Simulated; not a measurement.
Cu3Pt (Cu3Au type, space group No. 221), PBE in a plane-wave PAW code, all energies at zero smearing, with the estimated change up to a 700 eV cutoff added, with one set of potentials and settings (totals compare only within such a set). Cell of 4 atoms (1 Pt, 3 Cu): -32399.087 eV.

```
element             reference phase  E (eV/atom)
-------  --------------------------  -----------
Pt       Fm-3m, 1 atoms in the cell  -12523.0127
Cu       Fm-3m, 1 atoms in the cell   -6625.1757
```

Formation energy per atom, worked out: (-32399.087 − 1×(-12523.0127) − 3×(-6625.1757))/4 = -0.137 eV/atom (-13 kJ per mol of atoms), at 0 K, without zero-point energy or fitted corrections.

Measured, for comparison: ΔH_f (eV/atom) -0.11 [room temperature; 298 K; as given in Amanda Wang, Ryan Kingsbury, Matthew McDermott et al., Scientific Reports (2021), doi:10.1038/s41598-021-94550-5] against -0.14. The calculation is for a static lattice.

Space group Pm-3m (Cu3Au type). The workflow started from an entry of the Crystallography Open Database (COD). Whether it is the stable phase at ambient conditions was not checked. Symmetry was held in the PBE relaxation; whether a distortion lowers the energy is not shown. No spin polarisation was allowed. The references are the lowest solids computed at this level, not always the standard phases. Spin–orbit coupling is left out wherever it is not named.

Potentials: the later of the program's two PAW sets.
